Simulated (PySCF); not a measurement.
Molecule: (SiH3)2PH ([SiH3]P[SiH3], H7PSi2).

Atoms are numbered as in `[SiH3:1][PH:2][SiH3:3]` (H(Xn): hydrogen on atom n).

Spin–spin couplings on one PBE0-D3(BJ)/def2-SVP geometry, PySCF, gas phase, non-relativistic, equivalent pairs averaged (spin–dipole term only in couplings to heteroatoms); isotopes 31P, 1H; functional B3LYP.

Reference values (Hz): 1J(P2,H(P2)) = 185.8 (measured; solution, chloroform; James Dunlop Murdoch, Structures and Exchange Reactions of Silyl and Germyl Group V Derivatives, PhD thesis, University of Edinburgh, July 1972); 2J(P2,H(Si1)) = 17.0 (measured; solution, chloroform; James Dunlop Murdoch, Structures and Exchange Reactions of Silyl and Germyl Group V Derivatives, PhD thesis, University of Edinburgh, July 1972).

Question: How do the couplings (Hz) change with the basis set? Times are CPU seconds on 1 thread of an Arm Neoverse V1, shared host. Far from the basis limit: pcJ-0, def2-TZVP, cc-pVTZ.

Answer: 
```
basis set  functions  1J(P2,H(P2))  2J(P2,H(Si1))  mean abs. error  core-s
    pcJ-0         72          61.4           21.5             64.5     5.6
def2-TZVP        153         142.8           18.4             22.2      20
  cc-pVTZ        200         116.7           18.5             35.3      28
    pcJ-2        330         151.5           21.6             19.4      77
```

Errors compare magnitudes, without vibrational corrections, and the largest couplings weigh most in the mean. Closest: pcJ-2; furthest: pcJ-0.

The Fermi-contact term samples the wavefunction at the nucleus, which is why sets with added tight s functions (names with J) are made for couplings. Agreement of an ordinary basis with the reference is then largely a cancellation of errors.
